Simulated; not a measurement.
# AlNH (doublet): trial inputs and their diagnosis at distance N2–H3 = 1.866 Å

3 inputs are run for AlNH (doublet) as typed; the log has to tell whether the result can be used and what must change.

The runs use an electronic-structure code, Gaussian basis; the settings change from run to run.

18 further runs of the same task are left out: 1 for a mislabelled method, 1 for a known fault of the program, 15 that didn't finish, 1 set aside as unsound or not needed.

## 1. The geometry

The geometry derives from a PBE0/def2-TZVP stationary point (not a proven minimum). One bond is set to the value named and the two fragments are kept rigid.

3 atoms, charge 0, spin multiplicity 2.

Atoms are counted from 1 here; the program's logs count them from 0.

Bond lengths: Al1–N2 1.737 Å.

## 2. Input 1

File in.yaml:

```yaml
crystal:
  periodic: [false, false, false]
  atoms:
    - {symbol: Al, position_ang: [0.000000, 0.018346, 0.651035]}
    - {symbol: N, position_ang: [0.000000, -0.120991, -1.080795]}
    - {symbol: H, position_ang: [0.000000, 1.190239, -2.408436]}
basis:
  gaussian: {orbitals: 6-31G}
magnetization: {spin_polarized: false, initial_magnetization: 1}
correlation: {active_space: {window: {electrons: 9, orbitals: 6}, fixed_orbitals: true, states: [{multiplicity: 2, weights: [1, 1, 1, 0.5]}, {multiplicity: 4, weights: [1]}]}}
nroots: 3
```

Run with:

```bash
> dft run in.yaml --threads 1 --pin off --events-out ev --progress --plain --max-ram 2393MiB
```

The program printed:

```text
Error: YAML parse error: error: line 11 column 1: unknown field `nroots`, expected one of crystal, accuracy, basis, kpoints, hamiltonian, magnetization, projection, total_charge, correlation, batch, efield, external_charges, scf, relax, neb, saddle, md, ramp, phonons, dielectric, real_time, elastic, magnetic_configurations, gw, evaluate, workflow, output, checkpoint, execution
  --> <input>:11:1
   |
 9 | magnetization: {spin_polarized: false, initial_magnetization: 1}
10 | correlation: {active_space: {window: {electrons: 9, orbitals: 6},…
11 | nroots: 3
   | ^ unknown field `nroots`, expected one of crystal, accuracy, basis, kpoints, hamiltonian, magnetization, projection, total_charge, correlation, batch, efield, external_charges, scf, relax, neb, saddle, md, ramp, phonons, dielectric, real_time, elastic, magnetic_configurations, gw, evaluate, workflow, output, checkpoint, execution
```

Run time: 0.03 s. Hardware: 1 thread of Arm Neoverse V1, shared host.

**Diagnosis.** The run was refused. The input holds a key that the program doesn't read here. Cure: remove it or spell it as the reference does.

## 3. Input 2

File in.yaml:

```yaml
crystal:
  periodic: [false, false, false]
  atoms:
    - {symbol: Al, position_ang: [0.000000, 0.018346, 0.651035]}
    - {symbol: N, position_ang: [0.000000, -0.120991, -1.080795]}
    - {symbol: H, position_ang: [0.000000, 1.190239, -2.408436]}
basis:
  gaussian: {orbitals: 6-31G}
correlation: {method: sc_nevpt2, electrons: all, active_space: {window: {electrons: 3, orbitals: 3}}}
accuracy: high
magnetization: {spin_polarized: true, initial_magnetization: 1}
```

The command is unchanged.

The program printed:

```text
Error: invalid value for `correlation.active_space`: it starts from restricted Hartree–Fock orbitals; set hamiltonian.xc: hf without magnetization.spin_polarized
```

Wall time 0.03 s (1 thread of Arm Neoverse V1, shared host).

What is wrong: The run was refused. An active space is asked on unrestricted orbitals. Cure: drop spin_polarized: true.

## 4. Input 3

File in.yaml:

```yaml
crystal:
  periodic: [false, false, false]
  atoms:
    - {symbol: Al, position_ang: [0.300000, -0.120991, -1.080795]}
    - {symbol: N, position_ang: [0.000000, -0.120991, -1.080795]}
    - {symbol: H, position_ang: [0.000000, 1.190239, -2.408436]}
basis:
  gaussian: {orbitals: "6-31++G**"}
magnetization: {spin_polarized: true, initial_magnetization: 1}
correlation: {method: mp2, electrons: outside_noble_gas}
scf: {lower_state_search: full}
```

The command is unchanged.

The program printed:

```text
Functional definition: HF
  name "HF"
  cite "Fock, Z. Phys. 61, 126 (1930) doi:10.1007/BF01340294"
  parent pbe
  exchange = exact_x
  correlation = 0
418 factors; integrals over basis functions are off by at most 1.5e-3 eV
mean field evaluation 1: about -7002.1174 eV, gradient 4.1e1 eV
mean field evaluation 2: about -7002.6164 eV, gradient 4.1e1 eV
mean field evaluation 4: about -7008.0086 eV, gradient 3.6e0 eV
mean field evaluation 8: about -7008.1456 eV, gradient 2.0e-1 eV
mean field evaluation 16: about -7000.2742 eV, gradient 4.1e1 eV
mean field evaluation 32: about -7005.2144 eV, gradient 1.8e1 eV
a density is far from that of the atoms, so the factors are made again for it
490 factors; integrals over basis functions are off by at most 1.4e-3 eV
mean field evaluation 64: about -7008.1392 eV, gradient 1.9e-1 eV
mean field evaluation 96: about -7008.1465 eV, gradient 1.9e-1 eV
mean field -7008.14728998 eV, -257.5446626138 hartree, gradient 2.6e-6 eV, S^2 0.778300; 3 other end points of the search recorded, 0 dependent functions left out
6 core orbitals not correlated: weight in the atoms' cores, before any rotation towards them, 0.690 or more for the frozen orbitals, at most 0.249 for the correlated occupied ones
reference -7008.14728998 eV, -257.5446626138 hartree; 5, 4 occupied and 37, 38 virtual orbitals, 490 factors
second order -3.95357900 eV of doubles, -0.00000000 eV of singles
Total energy: -7012.10086898 eV, -257.6899539622 hartree
```

Wall time 0.94 s (1 thread of Arm Neoverse V1, shared host).

Diagnosis: The run converged, which proves nothing about the input. One atom lies on top of another. The shortest distance is 0.30 Å, against 1.74 Å in the geometry of step 1. Its energy belongs to another geometry. Fix: restore its position.

## 5. How the runs ended

| input | level | ended | cause | time |
| --- | --- | --- | --- | --- |
| 1 | CASCI(9,6)/6-31G | refused | the input holds a key that the program doesn't read here | 0.03 s |
| 2 | NEVPT2(3,3)/6-31G | refused | an active space is asked on unrestricted orbitals | 0.03 s |
| 3 | MP2 on UHF/6-31++G** | converged | one atom lies on top of another | 0.94 s |

2 refused, 1 converged. The input that converges on a wrong geometry or spin is the dangerous one: no error points at it, so geometry and ⟨S²⟩ have to be checked.
